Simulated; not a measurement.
**B2H (doublet): B3LYP, r2SCANh, r2SCAN0 over a scan of the scale of all distances, 6-31G**

How well do these functionals follow the top wave-function level for B2H (doublet) over a scan of the scale of all distances?

The runs use an electronic-structure code, Gaussian basis; 6-31G, all electrons in the functionals.

The runs, in order: B3LYP, r2SCANh, r2SCAN0, at 0.882; 1.000; 1.118; 1.297; 1.475; 1.751; 1.969; 2.361.

11 further runs of the same task are left out: 9 that didn't finish, 2 set aside as unsound or not needed.

### Step 1. The system

The geometry derives from a PBE0/def2-TZVP stationary point (not a proven minimum). All distances are scaled together.

3 atoms, charge 0, spin multiplicity 2.

Atoms are counted from 1 here; the program's logs count them from 0.

Bond lengths: B1–B2 1.523 Å, B1–H3 1.177 Å. Angles: B2–B1–H3 180.0°.

No dispersion term is added. B3LYP takes the VWN-RPA correlation.

The geometry shown and the zero of energy belong to the point 1.000. The yardstick, FCI, and other wave-function levels (R restricted, U unrestricted, valence and pair active spaces) come from earlier runs.

### Step 2. B3LYP, 0.882

in.yaml reads:

```yaml
crystal:
  periodic: [false, false, false]
  atoms:
    - {symbol: B, position_ang: [0.000000, 0.000000, 0.101509]}
    - {symbol: B, position_ang: [0.000000, 0.000000, -1.241523]}
    - {symbol: H, position_ang: [0.000000, 0.000000, 1.140014]}
basis:
  gaussian: {orbitals: 6-31G}
magnetization: {spin_polarized: true, initial_magnetization: 1}
hamiltonian: {xc: {name: B3LYP}}
```

Launch:

```bash
> dft run in.yaml --threads 1 --pin off --events-out ev --progress --plain --max-ram 2393MiB
```

The log of the run:

```text
Functional definition: B3LYP
  name "B3LYP"
  cite "Stephens, Devlin, Chabalowski & Frisch, J. Phys. Chem. 98, 11623 (1994) doi:10.1021/j100096a001"
  cite "Becke, Phys. Rev. A 38, 3098 (1988) doi:10.1103/PhysRevA.38.3098"
  cite "Lee, Yang & Parr, Phys. Rev. B 37, 785 (1988) doi:10.1103/PhysRevB.37.785"
  cite "Vosko, Wilk & Nusair, Can. J. Phys. 58, 1200 (1980) doi:10.1139/p80-159"
  parameter a0 = 0.2
  parameter ax = 0.72
  parameter ac = 0.81
  exchange = (1 - a0 - ax)*slater_x + ax*b88_x + a0*exact_x
  correlation = (1 - ac)*vwn_rpa_c + ac*lyp_c
284 factors; integrals over basis functions are off by at most 1.6e-4 eV
mean field evaluation 1: about -1356.2593 eV, gradient 2.1e1 eV
mean field evaluation 2: about -1352.3029 eV, gradient 2.7e1 eV
mean field evaluation 4: about -1359.7113 eV, gradient 2.4e0 eV
mean field evaluation 8: about -1359.7619 eV, gradient 1.4e-1 eV
mean field evaluation 16: about -1360.8952 eV, gradient 1.3e0 eV
mean field evaluation 32: about -1352.8533 eV, gradient 2.6e1 eV
mean field evaluation 64: about -1361.1905 eV, gradient 1.7e0 eV
mean field evaluation 96: about -1361.1457 eV, gradient 8.0e-1 eV
mean field -1361.26985705 eV, -50.0257445447 hartree, gradient 1.0e-5 eV, S^2 1.750315; 9 other end points of the search recorded, 0 dependent functions left out
reference -1361.27003213 eV, -50.0257509789 hartree; 6, 5 occupied and 14, 15 virtual orbitals, 284 factors
Total energy: -1361.27003213 eV, -50.0257509789 hartree
```

Wall time 1.9 s (1 thread of Arm Neoverse V1, shared host).

From the report: ⟨S²⟩ of the determinant 1.750 (pure doublet: 0.75). The determinant is far from a pure spin state, so its energy mixes those of several spin states (harmless only where they are near-degenerate, as at dissociation).

### Step 3. B3LYP, 1.000

in.yaml reads:

```yaml
crystal:
  periodic: [false, false, false]
  atoms:
    - {symbol: B, position_ang: [0.000000, 0.000000, 0.115089]}
    - {symbol: B, position_ang: [0.000000, 0.000000, -1.407623]}
    - {symbol: H, position_ang: [0.000000, 0.000000, 1.292533]}
basis:
  gaussian: {orbitals: 6-31G}
magnetization: {spin_polarized: true, initial_magnetization: 1}
hamiltonian: {xc: {name: B3LYP}}
```

Launched as before.

The log of the run (excerpt; [...] marks lines left out):

```text
Functional definition: B3LYP
  name "B3LYP"
  cite "Stephens, Devlin, Chabalowski & Frisch, J. Phys. Chem. 98, 11623 (1994) doi:10.1021/j100096a001"
  cite "Becke, Phys. Rev. A 38, 3098 (1988) doi:10.1103/PhysRevA.38.3098"
  cite "Lee, Yang & Parr, Phys. Rev. B 37, 785 (1988) doi:10.1103/PhysRevB.37.785"
  cite "Vosko, Wilk & Nusair, Can. J. Phys. 58, 1200 (1980) doi:10.1139/p80-159"
[...]
284 factors; integrals over basis functions are off by at most 2.3e-4 eV
[...]
mean field -1362.40434326 eV, -50.0674361440 hartree, gradient 2.8e-6 eV, S^2 1.750511; 14 other end points of the search recorded, 0 dependent functions left out
reference -1362.40452555 eV, -50.0674428429 hartree; 6, 5 occupied and 14, 15 virtual orbitals, 284 factors
Total energy: -1362.40452555 eV, -50.0674428429 hartree
```

Run time: 3.4 s. Hardware: 1 thread of Arm Neoverse V1, shared host.

From the report: ⟨S²⟩ of the determinant 1.751 (pure doublet: 0.75). The determinant is far from a pure spin state, so its energy mixes those of several spin states (harmless only where they are near-degenerate, as at dissociation).

### Step 4. B3LYP, 1.118

in.yaml reads:

```yaml
crystal:
  periodic: [false, false, false]
  atoms:
    - {symbol: B, position_ang: [0.000000, 0.000000, 0.128670]}
    - {symbol: B, position_ang: [0.000000, 0.000000, -1.573722]}
    - {symbol: H, position_ang: [0.000000, 0.000000, 1.445052]}
basis:
  gaussian: {orbitals: 6-31G}
magnetization: {spin_polarized: true, initial_magnetization: 1}
hamiltonian: {xc: {name: B3LYP}}
```

Same command.

The log of the run (excerpt; [...] marks lines left out):

```text
Functional definition: B3LYP
  name "B3LYP"
  cite "Stephens, Devlin, Chabalowski & Frisch, J. Phys. Chem. 98, 11623 (1994) doi:10.1021/j100096a001"
  cite "Becke, Phys. Rev. A 38, 3098 (1988) doi:10.1103/PhysRevA.38.3098"
  cite "Lee, Yang & Parr, Phys. Rev. B 37, 785 (1988) doi:10.1103/PhysRevB.37.785"
  cite "Vosko, Wilk & Nusair, Can. J. Phys. 58, 1200 (1980) doi:10.1139/p80-159"
[...]
284 factors; integrals over basis functions are off by at most 2.8e-4 eV
[...]
mean field -1361.91484046 eV, -50.0494472479 hartree, gradient 4.6e-6 eV, S^2 1.586678; 17 other end points of the search recorded, 0 dependent functions left out
reference -1361.91503341 eV, -50.0494543387 hartree; 6, 5 occupied and 14, 15 virtual orbitals, 284 factors
Total energy: -1361.91503341 eV, -50.0494543387 hartree
```

It took 3 s on 1 thread of Arm Neoverse V1, shared host.

From the report: ⟨S²⟩ of the determinant 1.587 (pure doublet: 0.75). The determinant is far from a pure spin state, so its energy mixes those of several spin states (harmless only where they are near-degenerate, as at dissociation).

From 1.000: +47.2 kJ/mol.

### Step 5. B3LYP, 1.297

in.yaml reads:

```yaml
crystal:
  periodic: [false, false, false]
  atoms:
    - {symbol: B, position_ang: [0.000000, 0.000000, 0.149271]}
    - {symbol: B, position_ang: [0.000000, 0.000000, -1.825687]}
    - {symbol: H, position_ang: [0.000000, 0.000000, 1.676416]}
basis:
  gaussian: {orbitals: 6-31G}
magnetization: {spin_polarized: true, initial_magnetization: 1}
hamiltonian: {xc: {name: B3LYP}}
```

Launched as before.

The log of the run (excerpt; [...] marks lines left out):

```text
Functional definition: B3LYP
  name "B3LYP"
  cite "Stephens, Devlin, Chabalowski & Frisch, J. Phys. Chem. 98, 11623 (1994) doi:10.1021/j100096a001"
  cite "Becke, Phys. Rev. A 38, 3098 (1988) doi:10.1103/PhysRevA.38.3098"
  cite "Lee, Yang & Parr, Phys. Rev. B 37, 785 (1988) doi:10.1103/PhysRevB.37.785"
  cite "Vosko, Wilk & Nusair, Can. J. Phys. 58, 1200 (1980) doi:10.1139/p80-159"
[...]
284 factors; integrals over basis functions are off by at most 3.0e-4 eV
[...]
mean field -1360.61620296 eV, -50.0017231999 hartree, gradient 9.3e-6 eV, S^2 1.061209; 7 other end points of the search recorded, 0 dependent functions left out
reference -1360.61640184 eV, -50.0017305088 hartree; 6, 5 occupied and 14, 15 virtual orbitals, 284 factors
Total energy: -1360.61640184 eV, -50.0017305088 hartree
```

It took 1.2 s on 1 thread of Arm Neoverse V1, shared host.

From the report: ⟨S²⟩ of the determinant 1.061 (pure doublet: 0.75).

From 1.000: +172.5 kJ/mol.

### Step 6. B3LYP, 1.475

in.yaml reads:

```yaml
crystal:
  periodic: [false, false, false]
  atoms:
    - {symbol: B, position_ang: [0.000000, 0.000000, 0.169757]}
    - {symbol: B, position_ang: [0.000000, 0.000000, -2.076243]}
    - {symbol: H, position_ang: [0.000000, 0.000000, 1.906487]}
basis:
  gaussian: {orbitals: 6-31G}
magnetization: {spin_polarized: true, initial_magnetization: 1}
hamiltonian: {xc: {name: B3LYP}}
```

The command is unchanged.

The log of the run (excerpt; [...] marks lines left out):

```text
Functional definition: B3LYP
  name "B3LYP"
  cite "Stephens, Devlin, Chabalowski & Frisch, J. Phys. Chem. 98, 11623 (1994) doi:10.1021/j100096a001"
  cite "Becke, Phys. Rev. A 38, 3098 (1988) doi:10.1103/PhysRevA.38.3098"
  cite "Lee, Yang & Parr, Phys. Rev. B 37, 785 (1988) doi:10.1103/PhysRevB.37.785"
  cite "Vosko, Wilk & Nusair, Can. J. Phys. 58, 1200 (1980) doi:10.1139/p80-159"
[...]
284 factors; integrals over basis functions are off by at most 3.0e-4 eV
[...]
mean field -1359.27353836 eV, -49.9523811862 hartree, gradient 2.4e-5 eV, S^2 0.753686; 2 other end points of the search recorded, 0 dependent functions left out
reference -1359.27374224 eV, -49.9523886784 hartree; 6, 5 occupied and 14, 15 virtual orbitals, 284 factors
Total energy: -1359.27374224 eV, -49.9523886784 hartree
```

Run time: 0.69 s. Hardware: 1 thread of Arm Neoverse V1, shared host.

From the report: ⟨S²⟩ of the determinant 0.754 (pure doublet: 0.75).

From 1.000: +302.1 kJ/mol.

### Step 7. B3LYP, 1.751

in.yaml reads:

```yaml
crystal:
  periodic: [false, false, false]
  atoms:
    - {symbol: B, position_ang: [0.000000, 0.000000, 0.201521]}
    - {symbol: B, position_ang: [0.000000, 0.000000, -2.464747]}
    - {symbol: H, position_ang: [0.000000, 0.000000, 2.263226]}
basis:
  gaussian: {orbitals: 6-31G}
magnetization: {spin_polarized: true, initial_magnetization: 1}
hamiltonian: {xc: {name: B3LYP}}
```

The command is unchanged.

The log of the run (excerpt; [...] marks lines left out):

```text
Functional definition: B3LYP
  name "B3LYP"
  cite "Stephens, Devlin, Chabalowski & Frisch, J. Phys. Chem. 98, 11623 (1994) doi:10.1021/j100096a001"
  cite "Becke, Phys. Rev. A 38, 3098 (1988) doi:10.1103/PhysRevA.38.3098"
  cite "Lee, Yang & Parr, Phys. Rev. B 37, 785 (1988) doi:10.1103/PhysRevB.37.785"
  cite "Vosko, Wilk & Nusair, Can. J. Phys. 58, 1200 (1980) doi:10.1139/p80-159"
[...]
284 factors; integrals over basis functions are off by at most 1.9e-4 eV
[...]
mean field -1357.52026375 eV, -49.8879495327 hartree, gradient 5.1e-6 eV, S^2 0.785988; 7 other end points of the search recorded, 0 dependent functions left out
reference -1357.52047839 eV, -49.8879574205 hartree; 6, 5 occupied and 14, 15 virtual orbitals, 284 factors
Total energy: -1357.52047839 eV, -49.8879574205 hartree
```

It took 0.99 s on 1 thread of Arm Neoverse V1, shared host.

From the report: ⟨S²⟩ of the determinant 0.786 (pure doublet: 0.75).

From 1.000: +471.2 kJ/mol.

### Step 8. B3LYP, 1.969

in.yaml reads:

```yaml
crystal:
  periodic: [false, false, false]
  atoms:
    - {symbol: B, position_ang: [0.000000, 0.000000, 0.226611]}
    - {symbol: B, position_ang: [0.000000, 0.000000, -2.771609]}
    - {symbol: H, position_ang: [0.000000, 0.000000, 2.544998]}
basis:
  gaussian: {orbitals: 6-31G}
magnetization: {spin_polarized: true, initial_magnetization: 1}
hamiltonian: {xc: {name: B3LYP}}
```

Same command.

The log of the run (excerpt; [...] marks lines left out):

```text
Functional definition: B3LYP
  name "B3LYP"
  cite "Stephens, Devlin, Chabalowski & Frisch, J. Phys. Chem. 98, 11623 (1994) doi:10.1021/j100096a001"
  cite "Becke, Phys. Rev. A 38, 3098 (1988) doi:10.1103/PhysRevA.38.3098"
  cite "Lee, Yang & Parr, Phys. Rev. B 37, 785 (1988) doi:10.1103/PhysRevB.37.785"
  cite "Vosko, Wilk & Nusair, Can. J. Phys. 58, 1200 (1980) doi:10.1139/p80-159"
[...]
284 factors; integrals over basis functions are off by at most 1.8e-4 eV
[...]
mean field -1356.61587999 eV, -49.8547140425 hartree, gradient 6.8e-6 eV, S^2 1.052551; 15 other end points of the search recorded, 0 dependent functions left out
reference -1356.61609700 eV, -49.8547220172 hartree; 6, 5 occupied and 14, 15 virtual orbitals, 284 factors
Total energy: -1356.61609700 eV, -49.8547220172 hartree
```

Run time: 2.4 s. Hardware: 1 thread of Arm Neoverse V1, shared host.

From the report: ⟨S²⟩ of the determinant 1.053 (pure doublet: 0.75).

From 1.000: +558.5 kJ/mol.

### Step 9. B3LYP, 2.361

in.yaml reads:

```yaml
crystal:
  periodic: [false, false, false]
  atoms:
    - {symbol: B, position_ang: [0.000000, 0.000000, 0.271726]}
    - {symbol: B, position_ang: [0.000000, 0.000000, -3.323397]}
    - {symbol: H, position_ang: [0.000000, 0.000000, 3.051671]}
basis:
  gaussian: {orbitals: 6-31G}
magnetization: {spin_polarized: true, initial_magnetization: 1}
hamiltonian: {xc: {name: B3LYP}}
```

The command is unchanged.

The log of the run (excerpt; [...] marks lines left out):

```text
Functional definition: B3LYP
  name "B3LYP"
  cite "Stephens, Devlin, Chabalowski & Frisch, J. Phys. Chem. 98, 11623 (1994) doi:10.1021/j100096a001"
  cite "Becke, Phys. Rev. A 38, 3098 (1988) doi:10.1103/PhysRevA.38.3098"
  cite "Lee, Yang & Parr, Phys. Rev. B 37, 785 (1988) doi:10.1103/PhysRevB.37.785"
  cite "Vosko, Wilk & Nusair, Can. J. Phys. 58, 1200 (1980) doi:10.1139/p80-159"
[...]
284 factors; integrals over basis functions are off by at most 2.2e-4 eV
[...]
mean field -1355.79860573 eV, -49.8246797671 hartree, gradient 1.1e-6 eV, S^2 1.452290; 13 other end points of the search recorded, 0 dependent functions left out
reference -1355.79883236 eV, -49.8246880959 hartree; 6, 5 occupied and 14, 15 virtual orbitals, 284 factors
Total energy: -1355.79883236 eV, -49.8246880959 hartree
```

Run time: 3.8 s. Hardware: 1 thread of Arm Neoverse V1, shared host.

From the report: ⟨S²⟩ of the determinant 1.452 (pure doublet: 0.75). The determinant is far from a pure spin state, so its energy mixes those of several spin states (harmless only where they are near-degenerate, as at dissociation).

From 1.000: +637.4 kJ/mol.

### Step 10. r2SCANh, 0.882

in.yaml reads:

```yaml
crystal:
  periodic: [false, false, false]
  atoms:
    - {symbol: B, position_ang: [0.000000, 0.000000, 0.101509]}
    - {symbol: B, position_ang: [0.000000, 0.000000, -1.241523]}
    - {symbol: H, position_ang: [0.000000, 0.000000, 1.140014]}
basis:
  gaussian: {orbitals: 6-31G}
magnetization: {spin_polarized: true, initial_magnetization: 1}
hamiltonian: {xc: {name: r2SCANh}}
```

Launched as before.

The log of the run (excerpt; [...] marks lines left out):

```text
Functional definition: r2SCANh
  name "r2SCANh"
  cite "Bursch, Neugebauer, Ehlert & Grimme, J. Chem. Phys. 156, 134105 (2022) doi:10.1063/5.0086040"
  cite "Furness, Kaplan, Ning, Perdew & Sun, J. Phys. Chem. Lett. 11, 8208 (2020) doi:10.1021/acs.jpclett.0c02405"
  cite "Furness, Kaplan, Ning, Perdew & Sun, J. Phys. Chem. Lett. 11, 9248 (2020) doi:10.1021/acs.jpclett.0c03077"
  parent r2scan
[...]
284 factors; integrals over basis functions are off by at most 1.6e-4 eV
[...]
mean field -1360.17072165 eV, -49.9853520637 hartree, gradient 1.9e-5 eV, S^2 1.750513; 8 other end points of the search recorded, 0 dependent functions left out
reference -1360.17072772 eV, -49.9853522868 hartree; 6, 5 occupied and 14, 15 virtual orbitals, 284 factors
Total energy: -1360.17072772 eV, -49.9853522868 hartree
```

Wall time 3.3 s (1 thread of Arm Neoverse V1, shared host).

From the report: ⟨S²⟩ of the determinant 1.751 (pure doublet: 0.75). The determinant is far from a pure spin state, so its energy mixes those of several spin states (harmless only where they are near-degenerate, as at dissociation).

### Step 11. r2SCANh, 1.000

in.yaml reads:

```yaml
crystal:
  periodic: [false, false, false]
  atoms:
    - {symbol: B, position_ang: [0.000000, 0.000000, 0.115089]}
    - {symbol: B, position_ang: [0.000000, 0.000000, -1.407623]}
    - {symbol: H, position_ang: [0.000000, 0.000000, 1.292533]}
basis:
  gaussian: {orbitals: 6-31G}
magnetization: {spin_polarized: true, initial_magnetization: 1}
hamiltonian: {xc: {name: r2SCANh}}
```

The command is unchanged.

The log of the run (excerpt; [...] marks lines left out):

```text
Functional definition: r2SCANh
  name "r2SCANh"
  cite "Bursch, Neugebauer, Ehlert & Grimme, J. Chem. Phys. 156, 134105 (2022) doi:10.1063/5.0086040"
  cite "Furness, Kaplan, Ning, Perdew & Sun, J. Phys. Chem. Lett. 11, 8208 (2020) doi:10.1021/acs.jpclett.0c02405"
  cite "Furness, Kaplan, Ning, Perdew & Sun, J. Phys. Chem. Lett. 11, 9248 (2020) doi:10.1021/acs.jpclett.0c03077"
  parent r2scan
[...]
284 factors; integrals over basis functions are off by at most 2.3e-4 eV
[...]
mean field -1361.35471192 eV, -50.0288629038 hartree, gradient 1.5e-5 eV, S^2 1.750859; 9 other end points of the search recorded, 0 dependent functions left out
reference -1361.35471808 eV, -50.0288631302 hartree; 6, 5 occupied and 14, 15 virtual orbitals, 284 factors
Total energy: -1361.35471808 eV, -50.0288631302 hartree
```

Wall time 3.6 s (1 thread of Arm Neoverse V1, shared host).

From the report: ⟨S²⟩ of the determinant 1.751 (pure doublet: 0.75). The determinant is far from a pure spin state, so its energy mixes those of several spin states (harmless only where they are near-degenerate, as at dissociation).

### Step 12. r2SCANh, 1.118

in.yaml reads:

```yaml
crystal:
  periodic: [false, false, false]
  atoms:
    - {symbol: B, position_ang: [0.000000, 0.000000, 0.128670]}
    - {symbol: B, position_ang: [0.000000, 0.000000, -1.573722]}
    - {symbol: H, position_ang: [0.000000, 0.000000, 1.445052]}
basis:
  gaussian: {orbitals: 6-31G}
magnetization: {spin_polarized: true, initial_magnetization: 1}
hamiltonian: {xc: {name: r2SCANh}}
```

The command is unchanged.

The log of the run (excerpt; [...] marks lines left out):

```text
Functional definition: r2SCANh
  name "r2SCANh"
  cite "Bursch, Neugebauer, Ehlert & Grimme, J. Chem. Phys. 156, 134105 (2022) doi:10.1063/5.0086040"
  cite "Furness, Kaplan, Ning, Perdew & Sun, J. Phys. Chem. Lett. 11, 8208 (2020) doi:10.1021/acs.jpclett.0c02405"
  cite "Furness, Kaplan, Ning, Perdew & Sun, J. Phys. Chem. Lett. 11, 9248 (2020) doi:10.1021/acs.jpclett.0c03077"
  parent r2scan
[...]
284 factors; integrals over basis functions are off by at most 2.8e-4 eV
[...]
mean field -1360.80644269 eV, -50.0087143812 hartree, gradient 1.3e-6 eV, S^2 1.752035; 11 other end points of the search recorded, 0 dependent functions left out
reference -1360.80644895 eV, -50.0087146110 hartree; 6, 5 occupied and 14, 15 virtual orbitals, 284 factors
Total energy: -1360.80644895 eV, -50.0087146110 hartree
```

Run time: 8 s. Hardware: 1 thread of Arm Neoverse V1, shared host.

From the report: ⟨S²⟩ of the determinant 1.752 (pure doublet: 0.75). The determinant is far from a pure spin state, so its energy mixes those of several spin states (harmless only where they are near-degenerate, as at dissociation).

From 1.000: +52.9 kJ/mol.

### Step 13. r2SCANh, 1.297

in.yaml reads:

```yaml
crystal:
  periodic: [false, false, false]
  atoms:
    - {symbol: B, position_ang: [0.000000, 0.000000, 0.149271]}
    - {symbol: B, position_ang: [0.000000, 0.000000, -1.825687]}
    - {symbol: H, position_ang: [0.000000, 0.000000, 1.676416]}
basis:
  gaussian: {orbitals: 6-31G}
magnetization: {spin_polarized: true, initial_magnetization: 1}
hamiltonian: {xc: {name: r2SCANh}}
```

Launched as before.

The log of the run (excerpt; [...] marks lines left out):

```text
Functional definition: r2SCANh
  name "r2SCANh"
  cite "Bursch, Neugebauer, Ehlert & Grimme, J. Chem. Phys. 156, 134105 (2022) doi:10.1063/5.0086040"
  cite "Furness, Kaplan, Ning, Perdew & Sun, J. Phys. Chem. Lett. 11, 8208 (2020) doi:10.1021/acs.jpclett.0c02405"
  cite "Furness, Kaplan, Ning, Perdew & Sun, J. Phys. Chem. Lett. 11, 9248 (2020) doi:10.1021/acs.jpclett.0c03077"
  parent r2scan
[...]
284 factors; integrals over basis functions are off by at most 3.0e-4 eV
[...]
mean field -1359.35657389 eV, -49.9554326856 hartree, gradient 2.4e-5 eV, S^2 1.382444; 7 other end points of the search recorded, 0 dependent functions left out
reference -1359.35658039 eV, -49.9554329242 hartree; 6, 5 occupied and 14, 15 virtual orbitals, 284 factors
Total energy: -1359.35658039 eV, -49.9554329242 hartree
```

It took 3.1 s on 1 thread of Arm Neoverse V1, shared host.

From the report: ⟨S²⟩ of the determinant 1.382 (pure doublet: 0.75). The determinant is far from a pure spin state, so its energy mixes those of several spin states (harmless only where they are near-degenerate, as at dissociation).

From 1.000: +192.8 kJ/mol.

### Step 14. r2SCANh, 1.475

in.yaml reads:

```yaml
crystal:
  periodic: [false, false, false]
  atoms:
    - {symbol: B, position_ang: [0.000000, 0.000000, 0.169757]}
    - {symbol: B, position_ang: [0.000000, 0.000000, -2.076243]}
    - {symbol: H, position_ang: [0.000000, 0.000000, 1.906487]}
basis:
  gaussian: {orbitals: 6-31G}
magnetization: {spin_polarized: true, initial_magnetization: 1}
hamiltonian: {xc: {name: r2SCANh}}
```

Same command.

The log of the run (excerpt; [...] marks lines left out):

```text
Functional definition: r2SCANh
  name "r2SCANh"
  cite "Bursch, Neugebauer, Ehlert & Grimme, J. Chem. Phys. 156, 134105 (2022) doi:10.1063/5.0086040"
  cite "Furness, Kaplan, Ning, Perdew & Sun, J. Phys. Chem. Lett. 11, 8208 (2020) doi:10.1021/acs.jpclett.0c02405"
  cite "Furness, Kaplan, Ning, Perdew & Sun, J. Phys. Chem. Lett. 11, 9248 (2020) doi:10.1021/acs.jpclett.0c03077"
  parent r2scan
[...]
284 factors; integrals over basis functions are off by at most 3.0e-4 eV
[...]
mean field -1357.83993793 eV, -49.8996973418 hartree, gradient 2.2e-5 eV, S^2 0.983273; 7 other end points of the search recorded, 0 dependent functions left out
reference -1357.83994464 eV, -49.8996975884 hartree; 6, 5 occupied and 14, 15 virtual orbitals, 284 factors
Total energy: -1357.83994464 eV, -49.8996975884 hartree
```

It took 2.7 s on 1 thread of Arm Neoverse V1, shared host.

From the report: ⟨S²⟩ of the determinant 0.983 (pure doublet: 0.75).

From 1.000: +339.1 kJ/mol.

[end of part 1 of 2]
